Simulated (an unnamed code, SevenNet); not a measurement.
**2H MoTe2: properties by level of theory**

Reference values: lattice constant a 3.518 Å (measured, 300 K, not corrected to a static lattice; as tabulated in arXiv:1605.07067); lattice parameter c 13.974 Å (measured, 300 K, not corrected to a static lattice; as tabulated in arXiv:1605.07067).

```json
[
 {"level (code)": "SevenNet-l3i5 (SevenNet)", "lattice parameter a (Å)": "(withheld)", "c axis length (Å)": "15.237"},
 {"level (code)": "LDA (unnamed code)", "lattice parameter a (Å)": "3.473", "c axis length (Å)": "13.772"},
 {"level (code)": "PBE-D4 (unnamed code)", "lattice parameter a (Å)": "3.501", "c axis length (Å)": "13.730"},
 {"level (code)": "rVV10 (unnamed code)", "lattice parameter a (Å)": "3.598", "c axis length (Å)": "14.221"},
 {"level (code)": "r²SCAN-D4 (unnamed code)", "lattice parameter a (Å)": "3.546", "c axis length (Å)": "14.252"}
]
```

Question: Complete the blanks.

Answer: 
- SevenNet-l3i5 (SevenNet), lattice parameter a (Å): 3.559

Differences from the reference values (errors of the level alone only where the reference is corrected to a static lattice):

```json
[
 {"level": "SevenNet-l3i5", "lattice constant a (%)": "+1.17", "lattice parameter c (%)": "+9.04"},
 {"level": "LDA", "lattice constant a (%)": "-1.28", "lattice parameter c (%)": "-1.45"},
 {"level": "PBE-D4", "lattice constant a (%)": "-0.48", "lattice parameter c (%)": "-1.75"},
 {"level": "rVV10", "lattice constant a (%)": "+2.27", "lattice parameter c (%)": "+1.77"},
 {"level": "r²SCAN-D4", "lattice constant a (%)": "+0.80", "lattice parameter c (%)": "+1.99"}
]
```

Nearest: lattice constant a, not ranked (reference at room or unstated temperature); lattice parameter c, not ranked (reference at room or unstated temperature).

Machine-learned potentials (SevenNet-l3i5) are trained on DFT data, which may include these solids.

Caveats: the cell comes from a level without a dispersion term, which matters for the spacing of layers, chains or molecules (LDA, and SevenNet-l3i5, which is trained on PBE and PBE+U data without such a term). The unnamed code's density-functional and Hartree–Fock values are scalar-relativistic unless marked +SOC, with PAW data made under PBE.

Differences are worked out from the printed values.

Static lattice: no zero-point or thermal effects.

The unnamed code is a first-principles code.
